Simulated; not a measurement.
# BH₂+ (triplet): wave-function methods side by side, cc-pVTZ, part 2 of 2

Gaussian basis; cc-pVTZ, core rule «outside noble gas», up to 1 orbitals frozen. Earlier steps stand in the parts before.

## 8. CCSDT(Q) on UHF

Input file in.yaml:

```yaml
crystal:
  periodic: [false, false, false]
  atoms:
    - {symbol: B, position_ang: [0.000000, -0.080006, 0.000000]}
    - {symbol: H, position_ang: [0.000000, 0.429067, -1.077008]}
    - {symbol: H, position_ang: [0.000000, 0.429067, 1.077008]}
basis:
  gaussian: {orbitals: cc-pVTZ}
total_charge: 1
magnetization: {spin_polarized: true, initial_magnetization: 2}
correlation: {method: ccsdt_q, electrons: outside_noble_gas}
```

Command:

```sh
$ dft run in.yaml --threads 1 --pin off --events-out ev --progress --plain --max-ram 2393MiB
```

Standard output:

```text
Functional definition: HF
  name "HF"
  cite "Fock, Z. Phys. 61, 126 (1930) doi:10.1007/BF01340294"
  parent pbe
  exchange = exact_x
  correlation = 0
684 factors; integrals over basis functions are off by at most 1.6e-7 eV
mean field evaluation 1: about -687.4662 eV, gradient 7.6e0 eV
mean field evaluation 2: about -687.4674 eV, gradient 7.6e0 eV
mean field evaluation 4: about -688.1251 eV, gradient 7.2e-1 eV
mean field evaluation 8: about -688.1360 eV, gradient 1.2e-3 eV
mean field evaluation 16: about -686.7204 eV, gradient 7.2e0 eV
mean field evaluation 32: about -686.7139 eV, gradient 1.1e0 eV
mean field -688.13599089 eV, -25.2885312300 hartree, gradient 3.0e-6 eV, S^2 2.022227; 5 other end points of the search recorded, 0 dependent functions left out
determinant -688.13599089 eV, -25.2885312300 hartree, with singles and doubles -690.14533880 eV, -25.3623734035 hartree
determinant -686.72692601 eV, -25.2367490507 hartree, with singles and doubles -688.92779211 eV, -25.3176293880 hartree
1 core orbitals not correlated: weight in the atoms' cores, before any rotation towards them, 1.000 or more for the frozen orbitals, at most 0.000 for the correlated occupied ones
reference -688.13599089 eV, -25.2885312300 hartree; 3, 1 occupied and 54, 56 virtual orbitals, 684 factors
second order -1.47481739 eV of doubles, -0.00000000 eV of singles
cycle   1  -1.76872853 eV  change   -2.9e-1 eV  update   5.0e-2
cycle   2  -2.00015202 eV  change   -2.3e-1 eV  update   2.6e-2
cycle   3  -2.00451479 eV  change   -4.4e-3 eV  update   6.7e-3
cycle   4  -2.00961869 eV  change   -5.1e-3 eV  update   2.3e-3
cycle   5  -2.00999325 eV  change   -3.7e-4 eV  update   8.4e-4
cycle   6  -2.00960341 eV  change    3.9e-4 eV  update   2.7e-4
cycle   7  -2.00984558 eV  change   -2.4e-4 eV  update   1.2e-4
cycle   8  -2.00984573 eV  change   -1.4e-7 eV  update   4.0e-5
cycle   9  -2.00981012 eV  change    3.6e-5 eV  update   1.2e-5
cycle  10  -2.00982053 eV  change   -1.0e-5 eV  update   3.9e-6
cycle  11  -2.00982044 eV  change    9.2e-8 eV  update   1.3e-6
cycle  12  -2.00981982 eV  change    6.2e-7 eV  update   4.8e-7
cycle  13  -2.00981943 eV  change    3.9e-7 eV  update   1.7e-7
perturbative correction -0.00049023 eV, -0.0000180155 hartree
Total energy: -690.14630055 eV, -25.3624087472 hartree
```

Wall time 11 s (1 thread of Arm Neoverse V2, shared host); peak memory 0.31 GiB.

From the report: ⟨S²⟩ of the determinant 2.022 (pure triplet: 2.00); correlation -2.0103 eV; T1 0.019; largest double amplitude 0.08.

## 9. CASSCF and MRCISD+Q, 4 electrons in 6 orbitals

Changes to in.yaml since step 8:

```diff
@@ -9,3 +9,3 @@
 total_charge: 1
-magnetization: {spin_polarized: true, initial_magnetization: 2}
-correlation: {method: ccsdt_q, electrons: outside_noble_gas}
+magnetization: {spin_polarized: false, initial_magnetization: 2}
+correlation: {method: fic_mrcisd_q, electrons: outside_noble_gas, active_space: {window: {electrons: 4, orbitals: 6}, shells: [{species: B, l: s, shell: 2}, {species: B, l: p, shell: 2}, {species: H, l: s, shell: 1}]}}
```

Same command.

Standard output (excerpt; [...] marks lines left out):

```text
Functional definition: HF
  name "HF"
  cite "Fock, Z. Phys. 61, 126 (1930) doi:10.1007/BF01340294"
  parent pbe
[...]
684 factors; integrals over basis functions are off by at most 1.6e-7 eV
[...]
mean field -687.93096699 eV, -25.2809967405 hartree, gradient 2.6e-6 eV, S^2 2.000000; 6 other end points of the search recorded, 0 dependent functions left out
reference -687.93096699 eV, -25.2809967405 hartree; 4, 2 occupied and 54, 56 virtual orbitals, 684 factors
state -689.09065709 eV, -25.3236145658 hartree
contracted CI cycle   1: correlation 0.00000000 eV, 0.0000000000 hartree, residual 9.19e0 eV
contracted CI cycle   2: correlation -0.99521961 eV, -0.0365736460 hartree, residual 1.91e0 eV
contracted CI cycle   3: correlation -1.03557088 eV, -0.0380565277 hartree, residual 3.77e-1 eV
contracted CI cycle   4: correlation -1.03725836 eV, -0.0381185416 hartree, residual 8.57e-2 eV
contracted CI cycle   5: correlation -1.03733660 eV, -0.0381214170 hartree, residual 1.92e-2 eV
contracted CI cycle   6: correlation -1.03734046 eV, -0.0381215586 hartree, residual 4.46e-3 eV
contracted CI cycle   7: correlation -1.03734065 eV, -0.0381215658 hartree, residual 9.17e-4 eV
state -689.09065709 eV, -25.3236145658 hartree; corrected -690.14673237 eV, -25.3624246165 hartree
Total energy: -690.14673237 eV, -25.3624246165 hartree
Checks for a lower state left out: starts, orbital_swaps
```

Run time: 1.2 s. Hardware: 1 thread of Arm Neoverse V2, shared host.

From the report: 60 determinants; active occupations 1.95, 1.01, 0.99, 0.02, 0.02, 0.02.

## 10. CASSCF and NEVPT2, 4 electrons in 6 orbitals

Input file in.yaml:

```yaml
crystal:
  periodic: [false, false, false]
  atoms:
    - {symbol: B, position_ang: [0.000000, -0.080006, 0.000000]}
    - {symbol: H, position_ang: [0.000000, 0.429067, -1.077008]}
    - {symbol: H, position_ang: [0.000000, 0.429067, 1.077008]}
basis:
  gaussian: {orbitals: cc-pVTZ}
total_charge: 1
magnetization: {spin_polarized: false, initial_magnetization: 2}
correlation: {method: sc_nevpt2, electrons: outside_noble_gas, active_space: {window: {electrons: 4, orbitals: 6}, shells: [{species: B, l: s, shell: 2}, {species: B, l: p, shell: 2}, {species: H, l: s, shell: 1}]}}
```

Same command.

Standard output:

```text
Functional definition: HF
  name "HF"
  cite "Fock, Z. Phys. 61, 126 (1930) doi:10.1007/BF01340294"
  parent pbe
  exchange = exact_x
  correlation = 0
684 factors; integrals over basis functions are off by at most 1.6e-7 eV
mean field evaluation 1: about -687.3903 eV, gradient 7.8e0 eV
mean field evaluation 2: about -687.3915 eV, gradient 7.8e0 eV
mean field evaluation 4: about -687.9255 eV, gradient 5.4e-1 eV
mean field evaluation 8: about -687.9310 eV, gradient 8.4e-4 eV
mean field evaluation 16: about -687.9310 eV, gradient 1.5e-2 eV
mean field evaluation 32: about -687.6773 eV, gradient 2.7e0 eV
mean field -687.93096699 eV, -25.2809967405 hartree, gradient 2.6e-6 eV, S^2 2.000000; 6 other end points of the search recorded, 0 dependent functions left out
reference -687.93096699 eV, -25.2809967405 hartree; 4, 2 occupied and 54, 56 virtual orbitals, 684 factors
state -689.09065709 eV, -25.3236145658 hartree
state -689.09065709 eV, -25.3236145658 hartree; corrected -689.91204181 eV, -25.3537998975 hartree
Total energy: -689.91204181 eV, -25.3537998975 hartree
Checks for a lower state left out: starts, orbital_swaps
```

Wall time 0.6 s (1 thread of Arm Neoverse V2, shared host).

From the report: 60 determinants; active occupations 1.95, 1.01, 0.99, 0.02, 0.02, 0.02.

## 11. Full CI

Input file in.yaml:

```yaml
crystal:
  periodic: [false, false, false]
  atoms:
    - {symbol: B, position_ang: [0.000000, -0.080006, 0.000000]}
    - {symbol: H, position_ang: [0.000000, 0.429067, -1.077008]}
    - {symbol: H, position_ang: [0.000000, 0.429067, 1.077008]}
basis:
  gaussian: {orbitals: cc-pVTZ}
total_charge: 1
magnetization: {spin_polarized: false, initial_magnetization: 2}
correlation: {method: fci, electrons: outside_noble_gas}
```

Launched as before.

Standard output (excerpt; [...] marks lines left out):

```text
Functional definition: HF
  name "HF"
  cite "Fock, Z. Phys. 61, 126 (1930) doi:10.1007/BF01340294"
  parent pbe
[...]
684 factors; integrals over basis functions are off by at most 1.6e-7 eV
[...]
mean field -687.93096699 eV, -25.2809967405 hartree, gradient 2.6e-6 eV, S^2 2.000000; 6 other end points of the search recorded, 0 dependent functions left out
[...]
1 core orbitals not correlated: weight in the atoms' cores, before any rotation towards them, 1.000 or more for the frozen orbitals, at most 0.000 for the correlated occupied ones
reference -687.93095028 eV, -25.2809961264 hartree; 3, 1 occupied and 54, 56 virtual orbitals, 684 factors
state -690.14537771 eV, -25.3623748333 hartree
Total energy: -690.14537771 eV, -25.3623748333 hartree
```

Run time: 4.6 s. Hardware: 1 thread of Arm Neoverse V2, shared host.

From the report: 645,788 determinants, symmetry B2.

## 12. Natural occupations

Natural occupations of the FCI state about the gap (report; correlated orbitals 1 to 10): 1.935, 1.002, 0.981, 0.022, 0.018, 0.017, 0.006, 0.004, 0.003, 0.003. The count of effectively unpaired electrons, Σ n²(2 − n)², is 2.02; a single determinant of this spin has 2.

## 13. All levels against the top one

The yardstick is full CI for this spin, exact in this basis with these frozen cores. Rows without a time come out of other runs: HF, MP2 and CCSD of CCSD(T), CCSDT of CCSDT(Q), CASSCF and MRCISD of the multireference runs. The times of RCCSD(T), UCCSD(T) include forces.

Differences are taken before rounding.

```tsv
method	energy from the lowest RHF (kJ/mol)	from FCI (kJ/mol)	time
RHF	0.0	+213.7	
UHF	-19.8	+193.9	
RMP2	-165.2	+48.5	
UMP2	-162.1	+51.6	
CISD	-208.5	+5.2	0.81 s
RCCSD	-208.0	+5.7	
UCCSD	-208.5	+5.1	
RCCSD(T)	-212.5	+1.2	3.8 s
UCCSD(T)	-212.6	+1.1	2.4 s
BCCD(T)	-212.5	+1.2	2.5 s
RCCSDT	-213.6	0.0	
UCCSDT	-213.7	0.0	
RCCSDT(Q)	-213.7	0.0	14 s
UCCSDT(Q)	-213.7	-0.1	11 s
CASSCF valence	-111.9	+101.8	
NEVPT2 valence	-191.1	+22.5	0.6 s
MRCISD valence	-212.0	+1.7	
MRCISD+Q valence	-213.8	-0.1	1.2 s
FCI	-213.7	0	4.6 s
```

Among the levels timed on like hardware and quicker than the yardstick, those that no quicker one beats, quickest first: NEVPT2 valence (0.6 s, +22.5 kJ/mol); CISD (0.81 s, +5.2 kJ/mol); MRCISD+Q valence (1.2 s, -0.1 kJ/mol).

The program flags RCCSD(T), BCCD(T), RCCSDT(Q) as in doubt (see the logs), so those rows may rest on another solution; read them beside their warnings.

## 14. What came out

What follows sums up all 2 parts.

```
                         quantity                                                                                                value
         FCI below the RHF energy                                                                                           -2.2144 eV
                    RMP2 from FCI                                                                                         +48.5 kJ/mol
                    UMP2 from FCI                                                                                         +51.6 kJ/mol
                   RCCSD from FCI                                                                                          +5.7 kJ/mol
                RCCSD(T) from FCI                                                                                          +1.2 kJ/mol
                UCCSD(T) from FCI                                                                                          +1.1 kJ/mol
               RCCSDT(Q) from FCI                                                                                           0.0 kJ/mol
               UCCSDT(Q) from FCI                                                                                          -0.1 kJ/mol
          NEVPT2 valence from FCI                                                                                         +22.5 kJ/mol
        MRCISD+Q valence from FCI                                                                                          -0.1 kJ/mol
levels within 1 kcal/mol (43 meV)  RCCSD(T), UCCSD(T), BCCD(T), RCCSDT, UCCSDT, RCCSDT(Q), UCCSDT(Q), MRCISD valence, MRCISD+Q valence
                    T1 diagnostic                                                                                                0.025
   effectively unpaired electrons                                                                                                 2.02
```

What this shows: RCCSD(T) misses by +1.2 kJ/mol, 0.5 % of the correlation energy. One determinant dominates. Of the multireference levels listed MRCISD+Q valence comes nearest in total energy (-0.1 kJ/mol), which doesn't show that its space is the better one. These misses are within one basis, not against nature; the frozen cores of restricted and unrestricted runs differ, which can shift their rows.

MRCISD+Q valence reaches 0.1 kJ/mol from the reference in 1.2 s, where FCI took 4.6 s; the quickest level in the cost chart, NEVPT2 valence, takes 0.6 s and misses by 22.5 kJ/mol.
